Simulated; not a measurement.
PdS (P4_2/m): measured values beside static-lattice DFT from the program (plane waves, PAW), each functional on its own relaxed cell.

Basis and source of the measured values:
- gap: optical gap; temperature not stated; as given in Muhammad Ali Ehsan, Huang Nay Ming, Vickie McKee et al., New Journal of Chemistry (2014), doi:10.1039/c4nj00564c
- ΔH_f: room temperature; 298 K; as given in Amanda Wang, Ryan Kingsbury, Matthew McDermott et al., Scientific Reports (2021), doi:10.1038/s41598-021-94550-5

```json
[
 {"quantity": "gap (eV)", "measured": "1.56", "PBE": "?"},
 {"quantity": "ΔH_f (eV/atom)", "measured": "-0.37", "PBE": "?"}
]
```

Question: What belongs in the gaps?

Answer: 
- gap (eV), PBE: 0.00
- ΔH_f (eV/atom), PBE: -0.38

Where the basis is not the static lattice, differences also hold thermal and zero-point effects, which the calculations leave out.

Standing as an ambient phase not checked: PdS, P4_2/m (Pd on 4j, Pd on 2e, Pd on 2c, S on 8k). The cell was relaxed under the symmetry of its start. Rows with no word on spin ran without spin polarisation. Scalar-relativistic: spin–orbit coupling is off unless named, which matters more the heavier the elements.

Potentials: the earlier of the program's two PAW sets.

The program is a plane-wave DFT code.

Formation energies count from the lowest solids of the elements computed at the same level, not from gases.
